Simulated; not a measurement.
# H₂Cl (doublet): correlated methods under varied settings at distance Cl1–H2 along a hydrogen transfer = 1.533 Å

What do other methods and options give for H₂Cl (doublet) at this geometry, and how long do they take?

The runs use an electronic-structure code, Gaussian basis; the settings change from run to run.

10 further runs of the same task are left out: 2 for a mislabelled method, 7 that didn't finish, 1 set aside as unsound or not needed.

**1. The system**

The geometry derives from fragments relaxed apart (PBE0/def2-TZVP) and kept rigid, so it is no stationary point. A hydrogen atom is moved between rigid fragments.

3 atoms, charge 0, spin multiplicity 2.

Atoms are counted from 1 here; the program's logs count them from 0.

Bond lengths: Cl1–H2 1.533 Å.

**2. CASSCF(9,6)/6-31G**

Contents of in.yaml:

```yaml
crystal:
  periodic: [false, false, false]
  atoms:
    - {symbol: Cl, position_ang: [0.000000, 0.000000, -1.383000]}
    - {symbol: H, position_ang: [0.000000, 0.000000, 0.150000]}
    - {symbol: H, position_ang: [0.000000, 0.000000, 1.233000]}
basis:
  gaussian: {orbitals: 6-31G}
magnetization: {spin_polarized: false, initial_magnetization: 1}
correlation: {active_space: {window: {electrons: 9, orbitals: 6}}}
scf: {lower_state_search: off}
```

The run is started by

```bash
> dft run in.yaml --threads 1 --pin off --events-out ev --progress --plain --max-ram 2393MiB
```

What it wrote:

```text
Functional definition: HF
  name "HF"
  cite "Fock, Z. Phys. 61, 126 (1930) doi:10.1007/BF01340294"
  parent pbe
  exchange = exact_x
  correlation = 0
these checks for a lower state are left out or cut short: stability, starts, cluster_reference, orbital_swaps, neighbouring_geometries, increment
204 factors; integrals over basis functions are off by at most 6.6e-4 eV
mean field evaluation 1: about -12530.4781 eV, gradient 9.8e0 eV
mean field evaluation 2: about -12530.4795 eV, gradient 9.8e0 eV
mean field evaluation 4: about -12531.0915 eV, gradient 8.7e-1 eV
mean field evaluation 8: about -12531.1147 eV, gradient 4.1e-3 eV
mean field -12531.11455200 eV, -460.5099658916 hartree, gradient 7.1e-7 eV, S^2 0.750000; 0 other end points of the search recorded, 0 dependent functions left out
reference -12531.11455200 eV, -460.5099658916 hartree; 10, 9 occupied and 7, 8 virtual orbitals, 204 factors
state -12532.05203293 eV, -460.5444176801 hartree
Total energy: -12532.05203293 eV, -460.5444176801 hartree
Checks for a lower state left out: stability, starts, cluster_reference, orbital_swaps, neighbouring_geometries, increment
```

Wall time 0.09 s (1 thread of Arm Neoverse V1, shared host).

From the report: 90 determinants; active occupations 2.00, 2.00, 2.00, 1.95, 1.00, 0.05.

**3. CISDT/STO-3G**

Contents of in.yaml:

```yaml
crystal:
  periodic: [false, false, false]
  atoms:
    - {symbol: Cl, position_ang: [0.000000, 0.000000, -1.383000]}
    - {symbol: H, position_ang: [0.000000, 0.000000, 0.150000]}
    - {symbol: H, position_ang: [0.000000, 0.000000, 1.233000]}
basis:
  gaussian: {orbitals: STO-3G}
magnetization: {spin_polarized: false, initial_magnetization: 1}
correlation: {active_space: {ras: {orbitals: [9, 1, 1], electrons: 19, max_holes: 3, max_particles: 3}, fixed_orbitals: true}}
```

The command is unchanged.

What it wrote:

```text
Functional definition: HF
  name "HF"
  cite "Fock, Z. Phys. 61, 126 (1930) doi:10.1007/BF01340294"
  parent pbe
  exchange = exact_x
  correlation = 0
115 factors; integrals over basis functions are off by at most 2.9e-5 eV
mean field evaluation 1: about -12396.1244 eV, gradient 9.3e0 eV
mean field evaluation 2: about -12396.1351 eV, gradient 9.3e0 eV
mean field evaluation 4: about -12397.0162 eV, gradient 6.4e-1 eV
mean field evaluation 8: about -12397.0273 eV, gradient 2.7e-2 eV
mean field evaluation 16: about -12395.2322 eV, gradient 5.1e-2 eV
mean field evaluation 32: about -12395.2322 eV, gradient 9.9e-6 eV
mean field -12397.02728410 eV, -455.5823496839 hartree, gradient 1.1e-6 eV, S^2 0.750000; 3 other end points of the search recorded, 0 dependent functions left out
reference -12397.02728410 eV, -455.5823496839 hartree; 10, 9 occupied and 1, 2 virtual orbitals, 115 factors
state -12398.11859823 eV, -455.6224547385 hartree
Total energy: -12398.11859823 eV, -455.6224547385 hartree
```

It took 0.09 s on 1 thread of Arm Neoverse V1, shared host.

From the report: 217 determinants.

**4. NEVPT2(3,3)/def2-SVP**

Contents of in.yaml:

```yaml
crystal:
  periodic: [false, false, false]
  atoms:
    - {symbol: Cl, position_ang: [0.000000, 0.000000, -1.383000]}
    - {symbol: H, position_ang: [0.000000, 0.000000, 0.150000]}
    - {symbol: H, position_ang: [0.000000, 0.000000, 1.233000]}
basis:
  gaussian: {orbitals: def2-SVP}
magnetization: {spin_polarized: false, initial_magnetization: 1}
correlation: {method: sc_nevpt2, electrons: outside_noble_gas, active_space: {window: {electrons: 3, orbitals: 3}}}
output: {forces: true}
```

The command is unchanged.

What it wrote (excerpt; [...] marks lines left out):

```text
Functional definition: HF
  name "HF"
  cite "Fock, Z. Phys. 61, 126 (1930) doi:10.1007/BF01340294"
  parent pbe
[...]
266 factors; integrals over basis functions are off by at most 1.1e-3 eV
[...]
mean field -12528.11656460 eV, -460.3997918865 hartree, gradient 7.5e-7 eV, S^2 0.750000; 3 other end points of the search recorded, 0 dependent functions left out
reference -12528.11656460 eV, -460.3997918865 hartree; 10, 9 occupied and 18, 19 virtual orbitals, 266 factors
state -12528.92860988 eV, -460.4296340002 hartree
state -12528.92860988 eV, -460.4296340002 hartree; corrected -12532.62225714 eV, -460.5653730336 hartree
[...]
Total energy: -12532.62225714 eV, -460.5653730336 hartree
Atom 0 at     0.000000     0.000000    -1.383000 Å, force    -0.000000    -0.000000     1.452052 eV/Å
Atom 1 at     0.000000     0.000000     0.150000 Å, force     0.000000     0.000000    -0.633627 eV/Å
Atom 2 at     0.000000     0.000000     1.233000 Å, force    -0.000000     0.000000    -0.818425 eV/Å
Dipole moment:     0.000000     0.000000     0.322185 e Å
```

It took 0.45 s on 1 thread of Arm Neoverse V1, shared host.

From the report: 9 determinants; active occupations 1.95, 1.00, 0.05.

**5. CASSCF(17,10)/6-31G**

Contents of in.yaml:

```yaml
crystal:
  periodic: [false, false, false]
  atoms:
    - {symbol: Cl, position_ang: [0.000000, 0.000000, -1.383000]}
    - {symbol: H, position_ang: [0.000000, 0.000000, 0.150000]}
    - {symbol: H, position_ang: [0.000000, 0.000000, 1.233000]}
basis:
  gaussian: {orbitals: 6-31G}
magnetization: {spin_polarized: false, initial_magnetization: 1}
correlation: {active_space: {window: {electrons: 17, orbitals: 10}}}
scf: {lower_state_search: off}
```

Launched as before.

What it wrote:

```text
Functional definition: HF
  name "HF"
  cite "Fock, Z. Phys. 61, 126 (1930) doi:10.1007/BF01340294"
  parent pbe
  exchange = exact_x
  correlation = 0
these checks for a lower state are left out or cut short: stability, starts, cluster_reference, orbital_swaps, neighbouring_geometries, increment
204 factors; integrals over basis functions are off by at most 6.6e-4 eV
mean field evaluation 1: about -12530.4781 eV, gradient 9.8e0 eV
mean field evaluation 2: about -12530.4795 eV, gradient 9.8e0 eV
mean field evaluation 4: about -12531.0915 eV, gradient 8.7e-1 eV
mean field evaluation 8: about -12531.1147 eV, gradient 4.1e-3 eV
mean field -12531.11455200 eV, -460.5099658916 hartree, gradient 7.1e-7 eV, S^2 0.750000; 0 other end points of the search recorded, 0 dependent functions left out
reference -12531.11455200 eV, -460.5099658916 hartree; 10, 9 occupied and 7, 8 virtual orbitals, 204 factors
state -12532.05326034 eV, -460.5444627868 hartree
Total energy: -12532.05326034 eV, -460.5444627868 hartree
Checks for a lower state left out: stability, starts, cluster_reference, orbital_swaps, neighbouring_geometries, increment
```

Run time: 0.21 s. Hardware: 1 thread of Arm Neoverse V1, shared host.

From the report: 450 determinants; active occupations 2.00, 2.00, 2.00, 2.00, 2.00, 2.00, 2.00, 1.95, 1.00, 0.05.

**6. CCSDT on ROHF/def2-SVP**

in.yaml: that of step 5 with these lines changed.

```diff
@@ -7,5 +7,5 @@
 basis:
-  gaussian: {orbitals: 6-31G}
+  gaussian: {orbitals: def2-SVP}
 magnetization: {spin_polarized: false, initial_magnetization: 1}
-correlation: {active_space: {window: {electrons: 17, orbitals: 10}}}
-scf: {lower_state_search: off}
+correlation: {method: ccsdt, electrons: outside_noble_gas, diis_vectors: 4}
+output: {forces: true}
```

The command is unchanged.

What it wrote (excerpt; [...] marks lines left out):

```text
Functional definition: HF
  name "HF"
  cite "Fock, Z. Phys. 61, 126 (1930) doi:10.1007/BF01340294"
  parent pbe
[...]
405 factors; integrals over basis functions are off by at most 2.5e-7 eV
[...]
mean field -12528.11657589 eV, -460.3997923017 hartree, gradient 7.5e-7 eV, S^2 0.750000; 3 other end points of the search recorded, 0 dependent functions left out
[...]
determinant -12528.11657589 eV, -460.3997923017 hartree, with singles and doubles -12533.05349355 eV, -460.5812206791 hartree
determinant -12526.50992583 eV, -460.3407490010 hartree, with singles and doubles -12531.30192299 eV, -460.5168516483 hartree
5 core orbitals not correlated: weight in the atoms' cores, before any rotation towards them, 1.000 or more for the frozen orbitals, at most 0.000 for the correlated occupied ones
reference -12528.11657589 eV, -460.3997923017 hartree; 5, 4 occupied and 18, 19 virtual orbitals, 405 factors
second order -4.22964238 eV of doubles, -0.10935368 eV of singles
cycle   1  -4.73407788 eV  change   -3.9e-1 eV  update   5.4e-2
[...]
cycle  14  -5.03446409 eV  change    1.3e-8 eV  update   7.7e-7
[...]
Total energy: -12533.15103999 eV, -460.5848054446 hartree
Atom 0 at     0.000000     0.000000    -1.383000 Å, force    -0.000000     0.000000     1.415058 eV/Å
Atom 1 at     0.000000     0.000000     0.150000 Å, force     0.000000    -0.000000    -0.399117 eV/Å
Atom 2 at     0.000000     0.000000     1.233000 Å, force     0.000000     0.000000    -1.015941 eV/Å
Dipole moment:     0.000000     0.000000     0.293014 e Å
```

Wall time 8 s (1 thread of Arm Neoverse V1, shared host).

From the report: correlation -5.0345 eV; T1 0.035; largest double amplitude 0.10.

**7. BCCD(T) on ROHF/6-31G**

in.yaml: that of step 6 with these lines changed.

```diff
@@ -7,5 +7,5 @@
 basis:
-  gaussian: {orbitals: def2-SVP}
+  gaussian: {orbitals: 6-31G}
 magnetization: {spin_polarized: false, initial_magnetization: 1}
-correlation: {method: ccsdt, electrons: outside_noble_gas, diis_vectors: 4}
-output: {forces: true}
+correlation: {method: bccd_t, electrons: valence, diis_vectors: 12}
+accuracy: high
```

Launched as before.

What it wrote (excerpt; [...] marks lines left out):

```text
Functional definition: HF
  name "HF"
  cite "Fock, Z. Phys. 61, 126 (1930) doi:10.1007/BF01340294"
  parent pbe
[...]
322 factors; integrals over basis functions are off by at most 4.4e-9 eV
[...]
mean field -12531.11464112 eV, -460.5099691666 hartree, gradient 3.7e-8 eV, S^2 0.750000; 3 other end points of the search recorded, 0 dependent functions left out
[...]
determinant -12531.11464112 eV, -460.5099691666 hartree, with singles and doubles -12533.18203811 eV, -460.5859446047 hartree
determinant -12529.59247950 eV, -460.4540307587 hartree, with singles and doubles -12531.23209463 eV, -460.5142855033 hartree
5 core orbitals not correlated: weight in the atoms' cores, before any rotation towards them, 1.000 or more for the frozen orbitals, at most 0.000 for the correlated occupied ones
reference -12531.11464112 eV, -460.5099691666 hartree; 5, 4 occupied and 7, 8 virtual orbitals, 322 factors
second order -1.54734617 eV of doubles, -0.12318433 eV of singles
cycle   1  -2.07797826 eV  change   -1.1e-2 eV  update   1.1e-2
[...]
cycle  18  -2.06738082 eV  change   3.3e-10 eV  update  2.8e-10
perturbative correction -0.02034015 eV, -0.0007474867 hartree
Total energy: -12533.20236209 eV, -460.5866914971 hartree
```

Run time: 0.7 s. Hardware: 1 thread of Arm Neoverse V1, shared host.

From the report: correlation -2.0877 eV; largest double amplitude 0.11.

**8. CCSDT on UHF/6-31G**

in.yaml: that of step 7 with these lines changed.

```diff
@@ -8,4 +8,3 @@
   gaussian: {orbitals: 6-31G}
-magnetization: {spin_polarized: false, initial_magnetization: 1}
-correlation: {method: bccd_t, electrons: valence, diis_vectors: 12}
-accuracy: high
+magnetization: {spin_polarized: true, initial_magnetization: 1}
+correlation: {method: ccsdt, electrons: all}
```

The command is unchanged.

What it wrote (excerpt; [...] marks lines left out):

```text
Functional definition: HF
  name "HF"
  cite "Fock, Z. Phys. 61, 126 (1930) doi:10.1007/BF01340294"
  parent pbe
[...]
316 factors; integrals over basis functions are off by at most 8.1e-8 eV
[...]
mean field -12531.43231808 eV, -460.5216435795 hartree, gradient 1.7e-6 eV, S^2 0.809493; 1 other end points of the search recorded, 0 dependent functions left out
determinant -12531.43231808 eV, -460.5216435795 hartree, with singles and doubles -12533.24825959 eV, -460.5883781992 hartree
determinant -12529.60444184 eV, -460.4544703667 hartree, with singles and doubles -12531.29450888 eV, -460.5165791847 hartree
reference -12531.43231808 eV, -460.5216435795 hartree; 10, 9 occupied and 7, 8 virtual orbitals, 316 factors
second order -1.40806808 eV of doubles, -0.00000000 eV of singles
cycle   1  -1.62547744 eV  change   -2.2e-1 eV  update   4.8e-2
[...]
cycle  12  -1.83949107 eV  change    1.6e-7 eV  update   8.5e-7
Total energy: -12533.27180915 eV, -460.5892436296 hartree
```

Run time: 2.4 s. Hardware: 1 thread of Arm Neoverse V1, shared host.

From the report: ⟨S²⟩ of the determinant 0.809 (pure doublet: 0.75); correlation -1.8395 eV; T1 0.012; largest double amplitude 0.12.

**9. CCSDTQ on ROHF/STO-3G**

Contents of in.yaml:

```yaml
crystal:
  periodic: [false, false, false]
  atoms:
    - {symbol: Cl, position_ang: [0.000000, 0.000000, -1.383000]}
    - {symbol: H, position_ang: [0.000000, 0.000000, 0.150000]}
    - {symbol: H, position_ang: [0.000000, 0.000000, 1.233000]}
basis:
  gaussian: {orbitals: STO-3G}
magnetization: {spin_polarized: false, initial_magnetization: 1}
correlation: {method: ccsdtq, electrons: valence}
output: {forces: true}
```

Launched as before.

What it wrote (excerpt; [...] marks lines left out):

```text
Functional definition: HF
  name "HF"
  cite "Fock, Z. Phys. 61, 126 (1930) doi:10.1007/BF01340294"
  parent pbe
[...]
158 factors; integrals over basis functions are off by at most 8.2e-8 eV
[...]
mean field -12397.02728909 eV, -455.5823498672 hartree, gradient 1.1e-6 eV, S^2 0.750000; 3 other end points of the search recorded, 0 dependent functions left out
[...]
determinant -12397.02728909 eV, -455.5823498672 hartree, with singles and doubles -12398.11579325 eV, -455.6223516573 hartree
determinant -12395.23219281 eV, -455.5163812956 hartree, with singles and doubles -12396.11859499 eV, -455.5489559750 hartree
5 core orbitals not correlated: weight in the atoms' cores, before any rotation towards them, 1.000 or more for the frozen orbitals, at most 0.000 for the correlated occupied ones
reference -12397.02728909 eV, -455.5823498672 hartree; 5, 4 occupied and 1, 2 virtual orbitals, 158 factors
second order -0.49926751 eV of doubles, -0.14206732 eV of singles
cycle   1  -0.88102424 eV  change   -2.3e-1 eV  update   5.6e-2
[...]
cycle  11  -1.09037043 eV  change    5.4e-7 eV  update   1.7e-7
[...]
Total energy: -12398.11765952 eV, -455.6224202414 hartree
Atom 0 at     0.000000     0.000000    -1.383000 Å, force    -0.000000     0.000000     0.258103 eV/Å
Atom 1 at     0.000000     0.000000     0.150000 Å, force     0.000000    -0.000000     1.694777 eV/Å
Atom 2 at     0.000000     0.000000     1.233000 Å, force    -0.000000    -0.000000    -1.952881 eV/Å
Dipole moment:     0.000000    -0.000000     0.309849 e Å
```

It took 34 s on 1 thread of Arm Neoverse V1, shared host.

From the report: correlation -1.0904 eV; T1 0.035; largest double amplitude 0.14.

**10. All runs side by side**

Where basis and cores are those of an earlier FCI/6-31G run (-12533.2084 eV), and the state is the same kind, the miss against it is given.

```csv
level,correlated,functions,energy (eV),from FCI (meV),time
"CASSCF(9,6)/6-31G",,17,-12532.0520,1156.3,0.09 s
CISDT/STO-3G,all,11,-12398.1186,,0.09 s
"NEVPT2(3,3)/def2-SVP",outside noble gas,28,-12532.6223,,0.45 s
"CASSCF(17,10)/6-31G",,17,-12532.0533,1155.1,0.21 s
CCSDT on ROHF/def2-SVP,outside noble gas,28,-12533.1510,,8 s
BCCD(T) on ROHF/6-31G,valence,17,-12533.2024,6.0,0.7 s
CCSDT on UHF/6-31G,all,17,-12533.2718,,2.4 s
CCSDTQ on ROHF/STO-3G,valence,11,-12398.1177,,34 s
```

**11. Outcome**

| quantity | value |
| --- | --- |
| runs | 8 |
| quickest | CASSCF(9,6)/6-31G, 0.09 s |
| slowest | CCSDTQ on ROHF/STO-3G, 34 s |

Total energies in different bases, with other cores or another treatment of relativity can't be set against each other. CCSDTQ on ROHF/STO-3G took 378 times as long as CASSCF(9,6)/6-31G; the jobs differ in more than the method. Hartree-Fock, CASSCF and CASCI lack dynamic correlation by design.
